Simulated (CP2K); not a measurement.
**C3H5Cl (SMILES C/C=C/Cl) at PM6**

What is the vertical singlet–triplet gap of C3H5Cl at PM6? 

Program for the calculation: CP2K 2026.2.

2 further runs of the same task are left out: 2 set aside as unsound or not needed.

**Measured values to compare with.**

From NIST CCCBDB, for the gas: dipole moment 1.97 D.

The runs below are set against these values where they give the same quantity.

### 1 The molecule

C3H5Cl: 9 atoms, total charge 0, spin state singlet. As SMILES, `C/C=C/Cl`. Geometry: relaxed at PBE0-D4/def2-TZVP.

Bond lengths: C1–C2 1.489 Å, C2–C3 1.323 Å, C3–Cl4 1.723 Å, C1–H5 1.094 Å, C1–H6 1.091 Å, C1–H7 1.094 Å, C2–H8 1.086 Å, C3–H9 1.083 Å. Some angles: C1–C2–C3 123.3°, C2–C3–Cl4 123.4°, C1–C2–H8 117.8°, C3–C2–H8 118.8°, C2–C1–H5 110.9°, C2–C1–H6 111.7°, C2–C1–H7 110.9°, C2–C3–H9 123.5°, Cl4–C3–H9 113.2°, H5–C1–H6 108.2°.

### 2 The energy at PM6

molecule.xyz

```xyz
9

C      0.174030     1.081720    -0.481760
C      0.079560    -0.394680    -0.311190
C     -0.271700    -0.974230     0.824660
Cl    -0.380880    -2.682470     1.023190
H     -0.499480     1.426620    -1.272190
H     -0.080490     1.611010     0.438130
H      1.185800     1.376040    -0.776810
H      0.312930    -1.019920    -1.168380
H     -0.519780    -0.424080     1.724330
```

mol.inp

```
&GLOBAL
    PROJECT_NAME mol
    RUN_TYPE ENERGY
    PRINT_LEVEL MEDIUM
&END GLOBAL

&FORCE_EVAL
    METHOD QUICKSTEP
    &DFT
        &QS
            METHOD PM6
            EPS_DEFAULT 1.0E-10
            &SE
                &COULOMB
                    CUTOFF [angstrom] 50
                    RC_RANGE [angstrom] 0
                &END COULOMB
                &EXCHANGE
                    CUTOFF [angstrom] 50
                    RC_RANGE [angstrom] 0
                &END EXCHANGE
            &END SE
        &END QS
        &POISSON
            PERIODIC NONE
            POISSON_SOLVER ANALYTIC
        &END POISSON
        &SCF
            SCF_GUESS ATOMIC
            EPS_SCF 1.0E-07
            MAX_SCF 150
            ADDED_MOS 4
            &DIAGONALIZATION
                ALGORITHM STANDARD
            &END DIAGONALIZATION
            &MIXING
                METHOD DIRECT_P_MIXING
                ALPHA 0.4
            &END MIXING
        &END SCF
        &PRINT
            &MOMENTS
                PERIODIC F
                REFERENCE COM
                MAX_MOMENT 1
            &END MOMENTS
            &MO ON
                ENERGIES T
                OCCUPATION_NUMBERS T
                NDIGITS 6
                &EACH
                    QS_SCF 0
                &END EACH
                ADD_LAST NUMERIC
            &END MO
            &HIRSHFELD OFF
            &END HIRSHFELD
        &END PRINT
    &END DFT
    &SUBSYS
        &CELL
            ABC 13.7 16.3 15
            PERIODIC NONE
        &END CELL
        &TOPOLOGY
            COORD_FILE_NAME molecule.xyz
            COORD_FILE_FORMAT XYZ
            &CENTER_COORDINATES
            &END CENTER_COORDINATES
        &END TOPOLOGY
    &END SUBSYS
&END FORCE_EVAL
```

The run is started by

```bash
$ OMP_NUM_THREADS=1 cp2k.psmp -i mol.inp > mol.out 2>&1
```

Output:

```text
CP2K| version string:                                       CP2K version 2026.2
 CP2K| Input file name                                                   mol.inp

 GLOBAL| Basis set file name                                           BASIS_SET
 GLOBAL| Potential file name                                           POTENTIAL
 GLOBAL| Coordinate file name                                       molecule.xyz
 GLOBAL| Method name                                                        CP2K
 GLOBAL| Project name                                                        mol
 GLOBAL| Run type                                                         ENERGY
 GLOBAL| FFT library                                                       FFTW3
 GLOBAL| Diagonalization library                                       ScaLAPACK
 GLOBAL| Global print level                                               MEDIUM
 GLOBAL| Total number of message passing processes                             1
 GLOBAL| Number of threads for this process                                    1
 GLOBAL| CPU model name                                                  UNKNOWN

 CELL| Volume [angstrom^3]:                                          3349.650000
 CELL| Vector a [angstrom]:      13.700     0.000     0.000   |a| =    13.700000
 CELL| Vector b [angstrom]:       0.000    16.300     0.000   |b| =    16.300000
 CELL| Vector c [angstrom]:       0.000     0.000    15.000   |c| =    15.000000
 CELL| Angle (b,c), alpha [degree]:                                    90.000000
 CELL| Angle (a,c), beta  [degree]:                                    90.000000
 CELL| Angle (a,b), gamma [degree]:                                    90.000000
 CELL| Numerically orthorhombic:                                             YES
 CELL| Periodicity                                                          NONE

 GENERATE|  Preliminary Number of Bonds generated:                             0
 GENERATE|  Achieved consistency in connectivity generation.

                                   2008 - 2015

 SEMIEMPIRICAL|                             Coulomb Integral cutoff/taper values
 SEMIEMPIRICAL| Cutoff [a.u.]                                             94.486
 SEMIEMPIRICAL| Taper  [a.u.]                                             94.486
 SEMIEMPIRICAL| Range  [a.u.]                                              0.000

 SEMIEMPIRICAL|                            Exchange Integral cutoff/taper values
 SEMIEMPIRICAL| Cutoff [a.u.]                                             94.486
 SEMIEMPIRICAL| Taper  [a.u.]                                             94.486
 SEMIEMPIRICAL| Range  [a.u.]                                              0.000

 ATOMIC KIND INFORMATION

  1. Atomic kind: C                                     Number of atoms:       3

     Orbital Basis Set                                             Carbon_STO-6G

       Number of orbital shell sets:                                           2
       Number of orbital shells:                                               2
       Number of primitive Cartesian functions:                               12
       Number of Cartesian basis functions:                                    4
       Number of spherical basis functions:                                    4
       Norm type:                                                              2

     AE Potential information for                                         Carbon
       Gaussian exponent of the core charge distribution:               3.373250
       Electronic configuration (s p d ...):                       2   2   0   0

  2. Atomic kind: Cl                                    Number of atoms:       1

     Orbital Basis Set                                           Chlorine_STO-6G

       Number of orbital shell sets:                                           3
       Number of orbital shells:                                               3
       Number of primitive Cartesian functions:                               18
       Number of Cartesian basis functions:                                   10
       Number of spherical basis functions:                                    9
       Norm type:                                                              2

     AE Potential information for                                       Chlorine
       Gaussian exponent of the core charge distribution:               2.040608
       Electronic configuration (s p d ...):                       2   5   0   0

  3. Atomic kind: H                                     Number of atoms:       5

     Orbital Basis Set                                           Hydrogen_STO-6G

       Number of orbital shell sets:                                           1
       Number of orbital shells:                                               1
       Number of primitive Cartesian functions:                                6
       Number of Cartesian basis functions:                                    1
       Number of spherical basis functions:                                    1
       Norm type:                                                              2

     AE Potential information for                                       Hydrogen
       Gaussian exponent of the core charge distribution:              12.500000
       Electronic configuration (s p d ...):                       1   0   0   0

 MOLECULE KIND INFORMATION

 All atoms are their own molecule, skipping detailed information

 TOTAL NUMBERS AND MAXIMUM NUMBERS

  Total number of            - Atomic kinds:                                   3
                             - Atoms:                                          9
                             - Shell sets:                                    14
                             - Shells:                                        14
                             - Primitive Cartesian functions:                 84
                             - Cartesian basis functions:                     27
                             - Spherical basis functions:                     26

  Maximum angular momentum of the orbital basis functions:                     2

 MODULE QUICKSTEP: ATOMIC COORDINATES IN ANGSTROM

   Atom Kind Element         X             Y             Z       Z(eff)     Mass
      1    1 C     6      6.691020      9.767450      6.792170   4.0000  12.0107
      2    1 C     6      6.596550      8.291050      6.962740   4.0000  12.0107
      3    1 C     6      6.245290      7.711500      8.098590   4.0000  12.0107
      4    2 Cl   17      6.136110      6.003260      8.297120   7.0000  35.4530
      5    3 H     1      6.017510     10.112350      6.001740   1.0000   1.0079
      6    3 H     1      6.436500     10.296740      7.712060   1.0000   1.0079
      7    3 H     1      7.702790     10.061770      6.497120   1.0000   1.0079
      8    3 H     1      6.829920      7.665810      6.105550   1.0000   1.0079
      9    3 H     1      5.997210      8.261650      8.998260   1.0000   1.0079

 SCF PARAMETERS         Density guess:                                    ATOMIC
                        --------------------------------------------------------
                        max_scf:                                             150
                        max_scf_history:                                       0
                        max_diis:                                              4
                        --------------------------------------------------------
                        eps_scf:                                        1.00E-07
                        eps_scf_history:                                0.00E+00
                        eps_diis:                                       1.00E-01
                        eps_eigval:                                     1.00E-05
                        --------------------------------------------------------
                        level_shift [a.u.]:                             0.000000
                        added MOs                                         4    0
                        --------------------------------------------------------
                        Mixing method:                           DIRECT_P_MIXING
                        --------------------------------------------------------
                        No outer SCF

 PW_GRID| Information for grid number                                          1
 PW_GRID| Cutoff [a.u.]                                                      1.0
 PW_GRID| spherical cutoff:                                                   NO
 PW_GRID|   Bounds   1             -6       5                Points:          12
 PW_GRID|   Bounds   2             -7       7                Points:          15
 PW_GRID|   Bounds   3             -7       7                Points:          15
 PW_GRID| Volume element (a.u.^3)   8.372         Volume (a.u.^3)     22604.5589
 PW_GRID| Grid span                                                    FULLSPACE

 POISSON| Solver                                                        ANALYTIC
 POISSON| Periodicity                                                       NONE

 Extrapolation method: initial_guess

 Number of electrons:                                                         24
 Number of occupied orbitals:                                                 12
 Number of molecular orbitals:                                                16

 Number of orbital functions:                                                 26
 Number of independent orbital functions:                                     26

 SCF WAVEFUNCTION OPTIMIZATION

  Step     Update method      Time    Convergence         Total energy    Change
  ------------------------------------------------------------------------------
     1 P_Mix/Diag. 0.40E+00    0.0     0.83274613       -19.6730382449 -1.97E+01
     2 P_Mix/Diag. 0.40E+00    0.0     0.50638805       -21.5187191361 -1.85E+00
     3 P_Mix/Diag. 0.40E+00    0.0     0.31012117       -22.8937609110 -1.38E+00
     4 P_Mix/Diag. 0.40E+00    0.0     0.19167101       -23.8167532665 -9.23E-01
     5 P_Mix/Diag. 0.40E+00    0.0     0.11823592       -24.4064908877 -5.90E-01
     6 P_Mix/Diag. 0.40E+00    0.0     0.08608797       -24.7736090127 -3.67E-01
     7 DIIS/Diag.  0.65E-02    0.0     0.10735014       -24.9988429365 -2.25E-01
     8 P_Mix/Diag. 0.40E+00    0.0     0.00235103       -25.3447740794 -3.46E-01
     9 DIIS/Diag.  0.21E-03    0.0     0.00269905       -25.3447763736 -2.29E-06
    10 DIIS/Diag.  0.40E-03    0.0     0.00078716       -25.3447840305 -7.66E-06
    11 DIIS/Diag.  0.47E-03    0.0     0.00051301       -25.3447825441  1.49E-06
    12 DIIS/Diag.  0.49E-03    0.0     0.00057635       -25.3447822085  3.36E-07
    13 DIIS/Diag.  0.56E-03    0.0     0.00437176       -25.3447808277  1.38E-06
    14 DIIS/Diag.  0.40E-04    0.0     0.00015469       -25.3447865399 -5.71E-06
    15 DIIS/Diag.  0.12E-04    0.0     0.00003995       -25.3447865565 -1.65E-08
    16 DIIS/Diag.  0.20E-05    0.0     0.00000621       -25.3447865575 -1.07E-09
    17 DIIS/Diag.  0.62E-06    0.0     0.00000214       -25.3447865576 -4.09E-11
    18 DIIS/Diag.  0.62E-07    0.0     0.00000032       -25.3447865576 -5.34E-12
    19 DIIS/Diag.  0.56E-07    0.0     0.00000023       -25.3447865576 -4.26E-14
    20 DIIS/Diag.  0.18E-07    0.0     0.00000004       -25.3447865576 -5.68E-14

  *** SCF run converged in    20 steps ***

  Core-core repulsion energy [eV]:                           1416.22309612672916
  Core Hamiltonian energy [eV]:                             -1093.26986854626625
  Two-electron integral energy [eV]:                        -2025.23988672205951
  Electronic energy [eV]:                                   -2105.88981190729601

  Total energy [eV]:                                         -689.66671578056673

  Atomic reference energy [eV]:                               689.53428674167515
  Heat of formation [kcal/mol]:                                -3.05388642765140

 MO| EIGENVALUES AND OCCUPATION NUMBERS
 MO|
 MO|  Index      Eigenvalue [a.u.]        Eigenvalue [eV]             Occupation
 MO|      1              -1.055162             -28.712430               2.000000
 MO|      2              -0.973113             -26.479763               2.000000
 MO|      3              -0.882053             -24.001892               2.000000
 MO|      4              -0.737806             -20.076729               2.000000
 MO|      5              -0.605361             -16.472711               2.000000
 MO|      6              -0.563341             -15.329278               2.000000
 MO|      7              -0.541122             -14.724670               2.000000
 MO|      8              -0.492833             -13.410670               2.000000
 MO|      9              -0.468119             -12.738156               2.000000
 MO|     10              -0.454799             -12.375704               2.000000
 MO|     11              -0.397768             -10.823818               2.000000
 MO|     12              -0.358806              -9.763611               2.000000
 MO|     13               0.025869               0.703943               0.000000
 MO|     14               0.040445               1.100567               0.000000
 MO|     15               0.151553               4.123961               0.000000
 MO|     16               0.178779               4.864820               0.000000
 MO| Sum:                                                              24.000000
 MO| E(Fermi):           -0.358806 a.u.         -9.763611 eV
 MO| Band gap:            0.384676 a.u.         10.467554 eV

 POPULATION ANALYSIS

  # Atom   Element   Kind        Atomic population                    Net charge
       1      C         1                 4.464586                     -0.464586
       2      C         1                 4.087881                     -0.087881
       3      C         1                 4.173799                     -0.173799
       4      Cl        2                 7.093195                     -0.093195
       5      H         3                 0.832920                      0.167080
       6      H         3                 0.839267                      0.160733
       7      H         3                 0.832917                      0.167083
       8      H         3                 0.847043                      0.152957
       9      H         3                 0.828392                      0.171608
 # Total charge                          24.000000                      0.000000

 SE_DIPOLE| Dipole type                                             non-periodic
 SE_DIPOLE| Moment [a.u.]          -0.10050395      -0.79635614       0.26084599
 SE_DIPOLE| Moment [Debye]         -0.25545553      -2.02413521       0.66300430
 SE_DIPOLE| Derivative [a.u.]       0.00000000       0.00000000       0.00000000

 ENERGY| Total FORCE_EVAL ( QS ) energy [hartree]            -25.344786557571524

 MEMORY| Estimated peak process memory [MiB]                                 138

 -------------------------------------------------------------------------------
 ----                             MULTIGRID INFO                            ----
 -------------------------------------------------------------------------------
 total grid count     :          1332              cutoff [a.u.]            1.00

 -------------------------------------------------------------------------------
 -                                                                             -
 -                                T I M I N G                                  -
 -                                                                             -
 -------------------------------------------------------------------------------
 SUBROUTINE                       CALLS  ASD         SELF TIME        TOTAL TIME
                                MAXIMUM       AVERAGE  MAXIMUM  AVERAGE  MAXIMUM
 CP2K                                 1  1.0    0.003    0.003    0.038    0.038
 qs_energies                          1  2.0    0.000    0.000    0.030    0.030
 scf_env_do_scf                       1  3.0    0.000    0.000    0.029    0.029
 scf_env_do_scf_inner_loop           20  4.0    0.001    0.001    0.029    0.029
 qs_scf_new_mos                      20  5.0    0.000    0.000    0.020    0.020
 calculate_dm_sparse                 20  6.0    0.000    0.000    0.012    0.012
 cp_dbcsr_plus_fm_fm_t               20  7.0    0.000    0.000    0.012    0.012
 dbcsr_multiply_generic              20  8.0    0.001    0.001    0.009    0.009
 qs_ks_update_qs_env                 20  5.0    0.000    0.000    0.007    0.007
 rebuild_ks_matrix                   20  6.0    0.000    0.000    0.006    0.006
 build_se_fock_matrix                20  7.0    0.000    0.000    0.006    0.006
 make_m2s                            40  9.0    0.000    0.000    0.005    0.005
 build_fock_matrix_coulomb           20  8.0    0.001    0.001    0.004    0.004
 qs_init_subsys                       1  2.0    0.001    0.001    0.003    0.003
 dbcsr_finalize                     353 10.2    0.001    0.001    0.003    0.003
 -------------------------------------------------------------------------------

 -------------------------------------------------------------------------------
```

Run time: 0.28 s. Hardware: 1 thread of Arm Neoverse V1, shared host.

(Part 1 of 2 ends here.)
